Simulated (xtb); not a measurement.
xtb input (GFN2-xTB):

```bash
xtb mol.xyz --gfn 2 --sp --chrg 0 --uhf 1
```
mol.xyz:
```
5

C     -0.00903452    -0.16590223    -1.17724503
C      0.00142313     0.02613312     0.18544107
N      0.01028281     0.18882474     1.33990349
H      0.92041918    -0.21588433    -1.72503587
H     -0.94673049    -0.26727414    -1.70346476
```

Output:

```
-----------------------------------------------------------
     |                   =====================                   |
     |                           x T B                           |
     |                   =====================                   |
     |                         S. Grimme                         |
     |          Mulliken Center for Theoretical Chemistry        |
     |                    University of Bonn                     |
      -----------------------------------------------------------

   xtb is free software: you can redistribute it and/or modify it under
   the terms of the GNU Lesser General Public License as published by
   the Free Software Foundation, either version 3 of the License, or
   (at your option) any later version.

   xtb is distributed in the hope that it will be useful,
   but WITHOUT ANY WARRANTY; without even the implied warranty of
   MERCHANTABILITY or FITNESS FOR A PARTICULAR PURPOSE.  See the
   GNU Lesser General Public License for more details.

   Cite this work as:
   * C. Bannwarth, E. Caldeweyher, S. Ehlert, A. Hansen, P. Pracht,
     J. Seibert, S. Spicher, S. Grimme, WIREs Comput. Mol. Sci., 2020, 11,
     e01493. DOI: 10.1002/wcms.1493

   for GFN2-xTB:
   * C. Bannwarth, S. Ehlert and S. Grimme., J. Chem. Theory Comput., 2019,
     15, 1652-1671. DOI: 10.1021/acs.jctc.8b01176
   for GFN1-xTB:
   * S. Grimme, C. Bannwarth, P. Shushkov, J. Chem. Theory Comput., 2017,
     13, 1989-2009. DOI: 10.1021/acs.jctc.7b00118
   for GFN0-xTB:
   * P. Pracht, E. Caldeweyher, S. Ehlert, S. Grimme, ChemRxiv, 2019, preprint.
     DOI: 10.26434/chemrxiv.8326202.v1
   for GFN-FF:
   * S. Spicher and S. Grimme, Angew. Chem. Int. Ed., 2020, 59, 15665-15673.
     DOI: 10.1002/anie.202004239

   for ALPB and GBSA implicit solvation:
   * S. Ehlert, M. Stahn, S. Spicher, S. Grimme, J. Chem. Theory Comput.,
     2021, 17, 4250-4261. DOI: 10.1021/acs.jctc.1c00471

   for ddCOSMO and CPCM-X implicit solvation:
   * M. Stahn, S. Ehlert, S. Grimme, J. Phys. Chem. A,
     2023, XX, XXXX-XXXX. DOI: 10.1021/acs.jpca.3c04382

   for DFT-D4:
   * E. Caldeweyher, C. Bannwarth and S. Grimme, J. Chem. Phys., 2017,
     147, 034112. DOI: 10.1063/1.4993215
   * E. Caldeweyher, S. Ehlert, A. Hansen, H. Neugebauer, S. Spicher,
     C. Bannwarth and S. Grimme, J. Chem. Phys., 2019, 150, 154122.
     DOI: 10.1063/1.5090222
   * E. Caldeweyher, J.-M. Mewes, S. Ehlert and S. Grimme, Phys. Chem. Chem. Phys.
     2020, 22, 8499-8512. DOI: 10.1039/D0CP00502A

   for sTDA-xTB:
   * S. Grimme and C. Bannwarth, J. Chem. Phys., 2016, 145, 054103.
     DOI: 10.1063/1.4959605

   in the mass-spec context:
   * V. Asgeirsson, C. Bauer and S. Grimme, Chem. Sci., 2017, 8, 4879.
[...]
         8        1.0000           -0.3842863             -10.4570 (HOMO)
         9                         -0.2188312              -5.9547 (LUMO)
        10                         -0.1703138              -4.6345
        11                          0.0850534               2.3144
        12                          0.2588348               7.0433
        13                          0.2794324               7.6037
        14                          1.1013351              29.9689
      -------------------------------------------------------------
                  HL-Gap            0.1654551 Eh            4.5023 eV
             Fermi-level           -0.3554328 Eh           -9.6718 eV

 SCC (total)                   0 d,  0 h,  0 min,  0.012 sec
 SCC setup                      ...        0 min,  0.000 sec (  0.782%)
 Dispersion                     ...        0 min,  0.000 sec (  0.273%)
 classical contributions        ...        0 min,  0.000 sec (  0.124%)
 integral evaluation            ...        0 min,  0.009 sec ( 72.580%)
 iterations                     ...        0 min,  0.002 sec ( 17.417%)
 molecular gradient             ...        0 min,  0.001 sec (  7.379%)
 printout                       ...        0 min,  0.000 sec (  1.310%)

         :::::::::::::::::::::::::::::::::::::::::::::::::::::
         ::                     SUMMARY                     ::
         :::::::::::::::::::::::::::::::::::::::::::::::::::::
         :: total energy              -8.102141085779 Eh    ::
         :: gradient norm              0.021414514327 Eh/a0 ::
         :: HOMO-LUMO gap              4.502262319917 eV    ::
         ::.................................................::
         :: SCC energy                -8.263188230211 Eh    ::
         :: -> isotropic ES            0.008109800401 Eh    ::
         :: -> anisotropic ES          0.000768069573 Eh    ::
         :: -> anisotropic XC          0.020536718031 Eh    ::
         :: -> dispersion             -0.001473230564 Eh    ::
         :: repulsion energy           0.161047144432 Eh    ::
         :: add. restraining           0.000000000000 Eh    ::
         :: total charge              -0.000000000000 e     ::
         :::::::::::::::::::::::::::::::::::::::::::::::::::::

           -------------------------------------------------
          |                Property Printout                |
           -------------------------------------------------

    * Orbital Energies and Occupations

         #    Occupation            Energy/Eh            Energy/eV
      -------------------------------------------------------------
         1        2.0000           -0.6530863             -17.7714
         2        2.0000           -0.6316133             -17.1871
         3        2.0000           -0.5473255             -14.8935
         4        2.0000           -0.5341007             -14.5336
         5        2.0000           -0.5017858             -13.6543
         6        2.0000           -0.4676330             -12.7249
         7        2.0000           -0.4343272             -11.8186
         8        1.0000           -0.3842863             -10.4570 (HOMO)
         9                         -0.2188312              -5.9547 (LUMO)
        10                         -0.1703138              -4.6345
        11                          0.0850534               2.3144
        12                          0.2588348               7.0433
        13                          0.2794324               7.6037
        14                          1.1013351              29.9689
      -------------------------------------------------------------
Note: The following floating-point exceptions are signalling: IEEE_DENORMAL
normal termination of xtb
                  HL-Gap            0.1654551 Eh            4.5023 eV
             Fermi-level           -0.3554328 Eh           -9.6718 eV

     #   Z          covCN         q      C6AA      α(0)
     1   6 C        2.832    -0.071    29.766     8.940
     2   6 C        1.891     0.119    28.180     8.574
     3   7 N        0.911    -0.218    25.754     7.340
     4   1 H        0.926     0.085     1.928     2.172
     5   1 H        0.926     0.085     1.928     2.172

 Mol. C6AA /au·bohr⁶  :        345.696105
 Mol. C8AA /au·bohr⁸  :       8330.552136
 Mol. α(0) /au        :         29.196903

Wiberg/Mayer (AO) data.
largest (>0.10) Wiberg bond orders for each atom

 ---------------------------------------------------------------------------
     #   Z sym  total        # sym  WBO       # sym  WBO       # sym  WBO
 ---------------------------------------------------------------------------
     1   6 C    3.528 --     2 C    1.359     4 H    0.955     5 H    0.955
                             3 N    0.258
     2   6 C    3.956 --     3 N    2.583     1 C    1.359
     3   7 N    2.902 --     2 C    2.583     1 C    0.258
     4   1 H    0.993 --     1 C    0.955
     5   1 H    0.993 --     1 C    0.955
 ---------------------------------------------------------------------------

Topologies differ in total number of bonds
Writing topology from bond orders to xtbtopo.mol

molecular dipole:
                 x           y           z       tot (Debye)
 q only:       -0.007      -0.127      -0.902
   full:       -0.011      -0.197      -1.401       3.596
molecular quadrupole (traceless):
                xx          xy          yy          xz          yz          zz
 q only:        0.504       0.022      -0.287      -0.009       0.010      -0.217
  q+dip:        1.149       0.065      -1.158      -0.018       0.167       0.009
   full:        1.639       0.035       0.253      -0.032      -0.309      -1.892

           -------------------------------------------------
          | TOTAL ENERGY               -8.102141085779 Eh   |
          | GRADIENT NORM               0.021414514327 Eh/α |
          | HOMO-LUMO GAP               4.502262319917 eV   |
           -------------------------------------------------

------------------------------------------------------------------------
------------------------------------------------------------------------
 total:
 SCF:
```
